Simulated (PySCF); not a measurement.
PySCF input file for phosphine (H₃P), SMILES P, M06-2X/def2-TZVPD. Geometry optimised at PBE0-D3(BJ)/def2-TZVPD.

```python
import numpy as np
from pyscf import gto, scf, dft, lo
from pyscf.data import radii
from pyscf.prop.polarizability import rks as pol

mol = gto.M(
    atom='''
    P    -0.00000000    0.00000000    0.12902055
    H    -1.03076028   -0.59510972   -0.64510277
    H     0.00000004    1.19021945   -0.64510277
    H     1.03076029   -0.59510975   -0.64510273
    ''',
    basis='def2-TZVPD',
    charge=0,
    spin=0,
    symmetry=True,
    max_memory=1600,
    verbose=4,
)
mf = dft.RKS(mol, xc='m06-2x').density_fit(auxbasis='def2-universal-jkfit')
mf.grids.level = 4
mf.conv_tol = 1e-10
mf.max_cycle = 100
mf.kernel()
mf.analyze()

# [left out here: the lines that compute and print the populations, bond orders and multipoles]
```

Output:

```
PySCF version 2.14.0

[INPUT] verbose = 4
[INPUT] num. atoms = 4
[INPUT] num. electrons = 18
[INPUT] charge = 0
[INPUT] spin (= nelec alpha-beta = 2S) = 0
[INPUT] symmetry True subgroup None
[INPUT] Mole.unit = angstrom
[INPUT] Symbol           X                Y                Z      unit          X                Y                Z       unit  Magmom
[INPUT]  1 P      0.000000000000   0.000000000000   0.129020550000 AA    0.000000000000   0.000000000000   0.243813503941 Bohr   0.0
[INPUT]  2 H     -1.030760280000  -0.595109720000  -0.645102770000 AA   -1.947854629280  -1.124594384867  -1.219067557498 Bohr   0.0
[INPUT]  3 H      0.000000040000   1.190219450000  -0.645102770000 AA    0.000000075589   2.249188788630  -1.219067557498 Bohr   0.0
[INPUT]  4 H      1.030760290000  -0.595109750000  -0.645102730000 AA    1.947854648177  -1.124594441558  -1.219067481909 Bohr   0.0

nuclear repulsion = 17.5419026200413
point group symmetry = C3v, use subgroup Cs
symmetry origin: [ 5.24923924e-09 -2.09969569e-09 -2.09969568e-09]
symmetry axis x: [ 1.77521403e-08  1.00000000e+00 -1.73945761e-08]
symmetry axis y: [-1.43199684e-08  1.73945764e-08  1.00000000e+00]
symmetry axis z: [ 1.00000000e+00 -1.77521400e-08  1.43199687e-08]
num. orbitals of irrep A' = 45
num. orbitals of irrep A" = 25
number of shells = 30
number of NR pGTOs = 102
number of NR cGTOs = 70
basis = def2-TZVPD
ecp = {}


******** <class 'pyscf.df.df_jk.DFSymAdaptedRKS'> ********
method = DFSymAdaptedRKS
initial guess = minao
damping factor = 0
level_shift factor = 0
DIIS = <class 'pyscf.scf.diis.CDIIS'>
diis_start_cycle = 1
diis_space = 8
diis_damp = 0
SCF conv_tol = 1e-10
SCF conv_tol_grad = None
SCF max_cycles = 100
direct_scf = False
XC library pyscf.dft.libxc version 7.1.2
    S. Lehtola, C. Steigemann, M. J. T. Oliveira, and M. A. L. Marques,  SoftwareX 7, 1–5 (2018)
XC functionals = m06-2x
    Y. Zhao and D. G. Truhlar,  Theor. Chem. Acc. 120, 215 (2008)
    Y. Zhao and D. G. Truhlar,  Theor. Chem. Acc. 120, 215 (2008)
radial grids:
    Treutler-Ahlrichs [JCP 102, 346 (1995); DOI:10.1063/1.469408] (M4) radial grids

becke partition: Becke, JCP 88, 2547 (1988); DOI:10.1063/1.454033
pruning grids: <function nwchem_prune>
grids dens level: 4
symmetrized grids: True
atomic radii adjust function: <function treutler_atomic_radii_adjust>
small_rho_cutoff = 0
Freeze 0 electrons in irreps []
    18 free electrons in irreps A' A"
Set gradient conv threshold to 1e-05
Initial guess from minao.
tot grids = 76200
******** <class 'pyscf.df.df.DF'> ********
auxbasis = def2-universal-jkfit
init E= -342.920103184201
HOMO (A') = -0.305224404459027  LUMO (A') = 0.00862073362375566  gap/eV = 8.54016
cycle= 1 E= -343.117665324129  delta_E= -0.198  |g|= 0.102  |ddm|=  1.2
HOMO (A') = -0.321558591275862  LUMO (A') = 0.0212303357167549  gap/eV = 9.32776
cycle= 2 E= -343.121169374868  delta_E= -0.0035  |g|= 0.0388  |ddm|= 0.13
HOMO (A') = -0.331986690647604  LUMO (A') = 0.0215237109151953  gap/eV = 9.61951
cycle= 3 E= -343.12164908425  delta_E= -0.00048  |g|= 0.0122  |ddm|= 0.0422
HOMO (A') = -0.328577144684967  LUMO (A') = 0.0217955920816753  gap/eV = 9.53413
cycle= 4 E= -343.121699375321  delta_E= -5.03e-05  |g|= 0.00325  |ddm|= 0.0173
HOMO (A') = -0.328951812254306  LUMO (A') = 0.0217436360048477  gap/eV = 9.54291
cycle= 5 E= -343.121702004551  delta_E= -2.63e-06  |g|= 0.000353  |ddm|= 0.00394
HOMO (A') = -0.328901799639194  LUMO (A') = 0.0217500373353907  gap/eV = 9.54172
cycle= 6 E= -343.121702075628  delta_E= -7.11e-08  |g|= 9.19e-05  |ddm|= 0.000735
HOMO (A') = -0.328926630046267  LUMO (A') = 0.0217439931543417  gap/eV = 9.54223
cycle= 7 E= -343.12170207938  delta_E= -3.75e-09  |g|= 1.59e-05  |ddm|= 0.000232
HOMO (A') = -0.328924271860272  LUMO (A') = 0.0217448162349214  gap/eV = 9.54219
cycle= 8 E= -343.121702079488  delta_E= -1.08e-10  |g|= 1.28e-06  |ddm|= 3.5e-05
HOMO (A') = -0.328924476801898  LUMO (A') = 0.0217447775983661  gap/eV = 9.54220
cycle= 9 E= -343.121702079488  delta_E= -1.71e-13  |g|= 1.64e-07  |ddm|= 5.85e-06
HOMO (A') = -0.328924463692267  LUMO (A') = 0.021744782579983  gap/eV = 9.54220
Extra cycle  E= -343.121702079488  delta_E= 1.14e-13  |g|= 4.72e-08  |ddm|= 5.73e-07
converged SCF energy = -343.121702079488
**** SCF Summaries ****
Total Energy =                        -343.121702079488102
Nuclear Repulsion Energy =              17.541902620041324
One-electron Energy =                 -508.647075946957784
Two-electron Energy =                  147.983471247428355
Two-electron Coulomb Energy =          172.288417407933764
DFT Exchange-Correlation Energy =      -24.304946160505402
HOMO-LUMO gap [eV] =                     9.542196225656653
Wave-function symmetry = A'
occupancy for each irrep:     A'   A"
                               7    2
**** MO energy ****
MO #1 (A' #1), energy= -78.0252988284374 occ= 2
MO #2 (A' #2), energy= -6.8441311082609 occ= 2
MO #3 (A' #3), energy= -4.95886122123953 occ= 2
MO #4 (A" #1), energy= -4.95886098987986 occ= 2
MO #5 (A' #4), energy= -4.95672992835738 occ= 2
MO #6 (A' #5), energy= -0.724132955941922 occ= 2
MO #7 (A" #2), energy= -0.440359856801144 occ= 2
MO #8 (A' #6), energy= -0.440359357344732 occ= 2
MO #9 (A' #7), energy= -0.328924463692267 occ= 2
MO #10 (A' #8), energy= 0.021744782579983 occ= 0
MO #11 (A" #3), energy= 0.0515488568280773 occ= 0
MO #12 (A' #9), energy= 0.0515499158809334 occ= 0
MO #13 (A" #4), energy= 0.124377411210124 occ= 0
MO #14 (A' #10), energy= 0.124377802783494 occ= 0
MO #15 (A' #11), energy= 0.129992515760192 occ= 0
MO #16 (A" #5), energy= 0.130211015644379 occ= 0
MO #17 (A' #12), energy= 0.130211572382216 occ= 0
MO #18 (A' #13), energy= 0.150232084291012 occ= 0
MO #19 (A" #6), energy= 0.209073299669618 occ= 0
MO #20 (A' #14), energy= 0.209073957657899 occ= 0
MO #21 (A' #15), energy= 0.222938000743255 occ= 0
MO #22 (A' #16), energy= 0.266225703416913 occ= 0
MO #23 (A' #17), energy= 0.274132781960538 occ= 0
MO #24 (A" #7), energy= 0.274133348448901 occ= 0
MO #25 (A" #8), energy= 0.287308329943341 occ= 0
MO #26 (A" #9), energy= 0.288144638199915 occ= 0
MO #27 (A' #18), energy= 0.288145207914124 occ= 0
MO #28 (A' #19), energy= 0.437324090195942 occ= 0
MO #29 (A" #10), energy= 0.440585707812246 occ= 0
MO #30 (A' #20), energy= 0.44058704940958 occ= 0
MO #31 (A" #11), energy= 0.477857738359671 occ= 0
MO #32 (A' #21), energy= 0.477858670149885 occ= 0
MO #33 (A' #22), energy= 0.505046887294348 occ= 0
MO #34 (A' #23), energy= 0.574550398472223 occ= 0
MO #35 (A' #24), energy= 0.60038475149573 occ= 0
MO #36 (A" #12), energy= 0.600385947728627 occ= 0
MO #37 (A' #25), energy= 0.738792792958826 occ= 0
MO #38 (A" #13), energy= 0.738796192482587 occ= 0
MO #39 (A' #26), energy= 0.878181548469115 occ= 0
MO #40 (A" #14), energy= 1.27956896414668 occ= 0
MO #41 (A' #27), energy= 1.31387498200907 occ= 0
MO #42 (A" #15), energy= 1.31388044693752 occ= 0
MO #43 (A' #28), energy= 1.35026143918087 occ= 0
MO #44 (A' #29), energy= 1.37375231694211 occ= 0
MO #45 (A" #16), energy= 1.37376286793744 occ= 0
MO #46 (A" #17), energy= 1.38923639049107 occ= 0
MO #47 (A' #30), energy= 1.38923735238453 occ= 0
MO #48 (A' #31), energy= 1.39265560324514 occ= 0
MO #49 (A' #32), energy= 1.44107274852838 occ= 0
MO #50 (A' #33), energy= 1.49279921086669 occ= 0
MO #51 (A" #18), energy= 1.49280705148557 occ= 0
MO #52 (A' #34), energy= 1.71024524588373 occ= 0
MO #53 (A" #19), energy= 1.79498214667834 occ= 0
MO #54 (A' #35), energy= 1.7949888536192 occ= 0
MO #55 (A" #20), energy= 1.91304570107253 occ= 0
MO #56 (A' #36), energy= 1.9130519605302 occ= 0
MO #57 (A" #21), energy= 1.92141605543373 occ= 0
MO #58 (A' #37), energy= 2.10789182625703 occ= 0
MO #59 (A" #22), energy= 2.2079832897774 occ= 0
MO #60 (A' #38), energy= 2.20799688108041 occ= 0
MO #61 (A' #39), energy= 2.49157908305394 occ= 0
MO #62 (A" #23), energy= 2.75141564859294 occ= 0
MO #63 (A' #40), energy= 2.75141771436142 occ= 0
MO #64 (A" #24), energy= 2.8776576394848 occ= 0
MO #65 (A' #41), energy= 2.87766563483981 occ= 0
MO #66 (A' #42), energy= 2.88002018776615 occ= 0
MO #67 (A' #43), energy= 7.47857081993748 occ= 0
MO #68 (A" #25), energy= 7.50721089616539 occ= 0
MO #69 (A' #44), energy= 7.50721375329393 occ= 0
MO #70 (A' #45), energy= 14.5661482896326 occ= 0
 ** Mulliken pop on meta-lowdin orthogonal AOs  **
 ** Mulliken pop  **
pop of  0 P 1s            1.99997
pop of  0 P 2s            1.99787
pop of  0 P 3s            1.58279
pop of  0 P 4s            0.00435
pop of  0 P 5s            0.00047
pop of  0 P 6s            0.00007
pop of  0 P 2px           1.99992
pop of  0 P 2py           1.99992
pop of  0 P 2pz           1.99994
pop of  0 P 3px           0.93675
pop of  0 P 3py           0.93675
pop of  0 P 3pz           1.51600
pop of  0 P 4px           0.00772
pop of  0 P 4py           0.00772
pop of  0 P 4pz           0.00116
pop of  0 P 5px           0.00066
pop of  0 P 5py           0.00066
pop of  0 P 5pz           0.00006
pop of  0 P 6px           0.00007
pop of  0 P 6py           0.00007
pop of  0 P 6pz           0.00022
pop of  0 P 3dxy          0.00320
pop of  0 P 3dyz          0.01107
pop of  0 P 3dz^2         0.00232
pop of  0 P 3dxz          0.01107
pop of  0 P 3dx2-y2       0.00320
pop of  0 P 4dxy          0.00074
pop of  0 P 4dyz          0.00072
pop of  0 P 4dz^2         0.00013
pop of  0 P 4dxz          0.00072
pop of  0 P 4dx2-y2       0.00074
pop of  0 P 5dxy          0.00004
pop of  0 P 5dyz          0.00010
pop of  0 P 5dz^2         0.00004
pop of  0 P 5dxz          0.00010
pop of  0 P 5dx2-y2       0.00004
pop of  0 P 4f-3          0.00066
pop of  0 P 4f-2          0.00001
pop of  0 P 4f-1          0.00002
pop of  0 P 4f+0          0.00072
pop of  0 P 4f+1          0.00002
pop of  0 P 4f+2          0.00001
pop of  0 P 4f+3          0.00000
pop of  1 H 1s            0.97837
pop of  1 H 2s            0.00486
pop of  1 H 3s            0.00099
pop of  1 H 2px           0.00228
pop of  1 H 2py           0.00076
pop of  1 H 2pz           0.00144
pop of  1 H 3px           0.00030
pop of  1 H 3py           0.00053
pop of  1 H 3pz           0.00088
pop of  2 H 1s            0.97837
pop of  2 H 2s            0.00486
pop of  2 H 3s            0.00099
pop of  2 H 2px           0.00001
pop of  2 H 2py           0.00304
pop of  2 H 2pz           0.00144
pop of  2 H 3px           0.00064
pop of  2 H 3py           0.00018
pop of  2 H 3pz           0.00088
pop of  3 H 1s            0.97837
pop of  3 H 2s            0.00486
pop of  3 H 3s            0.00099
pop of  3 H 2px           0.00228
pop of  3 H 2py           0.00076
pop of  3 H 2pz           0.00144
pop of  3 H 3px           0.00030
pop of  3 H 3py           0.00053
pop of  3 H 3pz           0.00088
 [note: PySCF takes these on meta-Lowdin orbitals]
 ** Mulliken atomic charges  **
charge of    0P =     -0.02880
charge of    1H =      0.00960
charge of    2H =      0.00960
charge of    3H =      0.00960
Dipole moment(X, Y, Z, Debye):  0.00000, -0.00002, -0.61310
Mulliken charges [-0.2921  0.0974  0.0974  0.0974] spin [0. 0. 0. 0.]
lowdin charges [ 0.5566 -0.1855 -0.1855 -0.1855] spin [0. 0. 0. 0.]
meta_lowdin charges [-0.0288  0.0096  0.0096  0.0096] spin [0. 0. 0. 0.]
IAO charges [ 0.0458 -0.0153 -0.0153 -0.0153] spin [0. 0. 0. 0.]
bond order P1-H2: Mayer 0.973, Wiberg (Lowdin) 1.227
bond order P1-H3: Mayer 0.973, Wiberg (Lowdin) 1.227
bond order H2-H3: Mayer -0.009, Wiberg (Lowdin) 0.175
bond order P1-H4: Mayer 0.973, Wiberg (Lowdin) 1.227
bond order H2-H4: Mayer -0.009, Wiberg (Lowdin) 0.175
bond order H3-H4: Mayer -0.009, Wiberg (Lowdin) 0.175
dipole / D [ 0.     -0.     -0.6131] traceless quadrupole (Buckingham) / D A [[ 1.091  0.     0.   ]
 [ 0.     1.091  0.   ]
 [ 0.     0.    -2.182]]
ESP charges [-0.1714  0.0589  0.0537  0.0589]
Isotropic polarizability 30.0910499111
Polarizability anisotropy 1.39247763207
```

The calculation finished and met its thresholds.
